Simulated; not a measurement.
ZnGa2Se4 (I-4, No. 82; structure not from a measured cell): band gap by level of theory

The reference, 2.2 eV (measured, temperature not stated, the source names no phase, not corrected to a static lattice; as tabulated in Kim et al. (2020), doi:10.1038/s41597-020-00723-8), is not set against levels without spin–orbit coupling, which matters for this solid.

```
level (code)            value (eV)
-------------------  -------------
LDA         1.33 (direct)
PBEsol      1.45 (direct)
PBEsol+SOC  1.32 (direct)
r²SCAN      2.07 (direct)
r²SCAN+SOC  1.94 (direct)
HSE06       2.54 (direct)
PBE0        3.15 (direct)
```

Computed values are for a static lattice. Levels without +SOC have no spin–orbit coupling; where heavier elements are present it shifts gaps, mostly down, and can invert bands.  Values are at the PBEsol cell. Cutoffs and k meshes differ between the levels. The program's density-functional and Hartree–Fock values are scalar-relativistic unless marked +SOC, with PAW data made under PBE.

The program is an electronic-structure code.
